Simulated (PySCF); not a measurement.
# H5Si: levels of theory, part 4 of 4

Aim: for H5Si, compare levels of theory; the runs are relaxation and vibrations and intensities.

PySCF 2.14.0; relaxation, HF, aug-cc-pvtz, and further levels as typed in the inputs.

### 5 Vibrations and intensities: vibrations and intensities, pbe, aug-cc-pvtz

It takes the final geometry of step 4.

run.py reads:

```python
from pyscf import gto, dft
from pyscf.hessian import thermo
import numpy as np
mol = gto.M(atom="mol.xyz", basis="aug-cc-pvtz", charge=1, verbose=4)
mf = dft.RKS(mol, xc="pbe").density_fit().run(conv_tol=1e-9)
mol.verbose = 0; x = mol.atom_coords(); n = x.size; h = np.zeros((n, n + 3))
def point(d):  # for finite differences of the forces
    m = mol.set_geom_(x + d.reshape(-1, 3), unit="Bohr", inplace=False); s = dft.RKS(m, xc="pbe").density_fit()
    s.grids.level = 4
    s.run(mf.make_rdm1(), conv_tol=1e-10); g = s.nuc_grad_method(); g.grid_response = True
    return np.append(g.kernel(), s.dip_moment(unit="AU", verbose=0))
for k in range(n): d = np.zeros(n); d[k] = 0.01; h[k] = (point(d) - point(-d)) / 0.02
H = (h[:, :n] + h[:, :n].T) / 2
f = thermo.harmonic_analysis(mol, H.reshape(mol.natm, 3, mol.natm, 3).transpose(0, 2, 1, 3))
print("harmonic vibrations: frequency (1/cm), infrared intensity (km/mol)")
for w, q in zip(f["freq_wavenumber"], f["norm_mode"]): t = q.ravel() @ h[:, n:]; print(f"  {w.real - w.imag:9.2f} {974.88 * t @ t:9.2f}")
```

Run with:

```bash
$ python run.py
```

The log of the run:

```text
[INPUT] num. atoms = 6
[INPUT] num. electrons = 18
[INPUT] charge = 1
[INPUT] spin (= nelec alpha-beta = 2S) = 0
[INPUT] symmetry False subgroup None
[INPUT] Mole.unit = angstrom
[INPUT] Symbol           X                Y                Z      unit          X                Y                Z       unit  Magmom
[INPUT]  1 Si    -0.020564120000  -0.002296470000   0.052781290000 AA   -0.038860554793  -0.004339699353   0.099742182601 Bohr   0.0
[INPUT]  2 H      1.461404270000  -0.001648410000  -0.048422110000 AA    2.761653827570  -0.003115043441  -0.091504526274 Bohr   0.0
[INPUT]  3 H     -0.750550940000   1.279850320000  -0.090236300000 AA   -1.418335719135   2.418566585237  -0.170521893494 Bohr   0.0
[INPUT]  4 H     -0.747616380000  -1.287807900000  -0.076225110000 AA   -1.412790204439  -2.433604232051  -0.144044581715 Bohr   0.0
[INPUT]  5 H      0.412567630000   0.014565360000   1.867761410000 AA    0.779639828561   0.027524541306   3.529557530931 Bohr   0.0
[INPUT]  6 H     -0.382418480000  -0.005877310000   1.891284930000 AA   -0.722666192172  -0.011106506249   3.574010541217 Bohr   0.0

nuclear repulsion = 25.4816137006977
number of shells = 58
number of NR pGTOs = 200
number of NR cGTOs = 165
basis = aug-cc-pvtz
ecp = {}

******** <class 'pyscf.df.df_jk.DFRKS'> ********
method = DFRKS
initial guess = minao
damping factor = 0
level_shift factor = 0
DIIS = <class 'pyscf.scf.diis.CDIIS'>
diis_start_cycle = 1
diis_space = 8
diis_damp = 0
SCF conv_tol = 1e-09
SCF conv_tol_grad = None
SCF max_cycles = 50
direct_scf = False
XC library pyscf.dft.libxc version 7.0.0
    S. Lehtola, C. Steigemann, M. J.T. Oliveira, and M. A.L. Marques.,  SoftwareX 7, 1–5 (2018)
XC functionals = pbe
    J. P. Perdew, K. Burke, and M. Ernzerhof.,  Phys. Rev. Lett. 77, 3865 (1996)
    J. P. Perdew, K. Burke, and M. Ernzerhof.,  Phys. Rev. Lett. 78, 1396 (1997)
    J. P. Perdew, K. Burke, and M. Ernzerhof.,  Phys. Rev. Lett. 77, 3865 (1996)
    J. P. Perdew, K. Burke, and M. Ernzerhof.,  Phys. Rev. Lett. 78, 1396 (1997)
radial grids:
    Treutler-Ahlrichs [JCP 102, 346 (1995); DOI:10.1063/1.469408] (M4) radial grids

becke partition: Becke, JCP 88, 2547 (1988); DOI:10.1063/1.454033
pruning grids: <function nwchem_prune at 0x7f4416b711c0>
grids dens level: 3
symmetrized grids: False
atomic radii adjust function: <function treutler_atomic_radii_adjust at 0x7f4416b71e40>
small_rho_cutoff = 0
Set gradient conv threshold to 3.16228e-05
Initial guess from minao.
tot grids = 68224
init E= -291.984558762353
  HOMO = -0.362190612891978  LUMO = -0.0963876269746482  gap/eV = 7.23287
cycle= 1 E= -291.95925828847  delta_E= 0.0253  |g|= 0.229  |ddm|= 1.79
  HOMO = -0.594692935865161  LUMO = -0.358850529849145  gap/eV = 6.41760
cycle= 2 E= -291.964181653241  delta_E= -0.00492  |g|= 0.203  |ddm|= 0.698
  HOMO = -0.577493893822341  LUMO = -0.328719391472888  gap/eV = 6.76950
cycle= 3 E= -291.975021400584  delta_E= -0.0108  |g|= 0.00761  |ddm|= 0.248
  HOMO = -0.576501697100054  LUMO = -0.326531593168764  gap/eV = 6.80203
cycle= 4 E= -291.975040005397  delta_E= -1.86e-05  |g|= 0.00209  |ddm|= 0.0156
  HOMO = -0.576072368202308  LUMO = -0.326585390739892  gap/eV = 6.78889
cycle= 5 E= -291.975041868457  delta_E= -1.86e-06  |g|= 0.000411  |ddm|= 0.00357
  HOMO = -0.576249405122437  LUMO = -0.326669482241092  gap/eV = 6.79142
cycle= 6 E= -291.975041946945  delta_E= -7.85e-08  |g|= 0.000116  |ddm|= 0.000887
  HOMO = -0.576237328319476  LUMO = -0.32666614035098  gap/eV = 6.79118
cycle= 7 E= -291.97504195313  delta_E= -6.18e-09  |g|= 1.43e-05  |ddm|= 0.000146
  HOMO = -0.576234499964771  LUMO = -0.326663429005342  gap/eV = 6.79117
cycle= 8 E= -291.975041953211  delta_E= -8.15e-11  |g|= 1.75e-06  |ddm|= 2.19e-05
  HOMO = -0.576234590527128  LUMO = -0.326663897320641  gap/eV = 6.79116
Extra cycle  E= -291.975041953213  delta_E= -1.65e-12  |g|= 1.63e-06  |ddm|= 4.13e-06
converged SCF energy = -291.975041953213
harmonic vibrations: frequency (1/cm), infrared intensity (km/mol)
     120.23      0.70
     620.48      0.62
     649.93      0.31
     774.63     83.27
     835.20     17.86
     870.56     38.30
     875.10     38.54
    1095.87     19.48
    2205.65      0.14
    2267.27      0.62
    2279.85      0.07
    3720.64    114.21
```

It took 6.6 min on 1 thread of Intel Xeon at 2.30GHz, shared host.

Harmonic frequencies from the force constants, with isotope-averaged masses (PySCF's default) and rigid motions projected out (i: imaginary):

| mode | cm⁻¹ | IR (km/mol) |
| --- | --- | --- |
| 1 | 120 | 0.7 |
| 2 | 620 | 0.6 |
| 3 | 650 | 0.3 |
| 4 | 775 | 83.3 |
| 5 | 835 | 17.9 |
| 6 | 871 | 38.3 |
| 7 | 875 | 38.5 |
| 8 | 1096 | 19.5 |
| 9 | 2206 | 0.1 |
| 10 | 2267 | 0.6 |
| 11 | 2280 | 0.1 |
| 12 | 3721 | 114.2 |

### 6 Results

What follows sums up all 4 parts.

| quantity | value |
| --- | --- |
| harmonic frequencies (step 3) | 43 to 4211 cm⁻¹ |
| zero-point energy (step 3) | 1.088 eV |
| harmonic frequencies (step 5) | 120 to 3721 cm⁻¹ |
| zero-point energy (step 5) | 1.011 eV |

**Reading.** In step 3 all modes are real: a minimum. In step 5 all modes are real: a minimum.
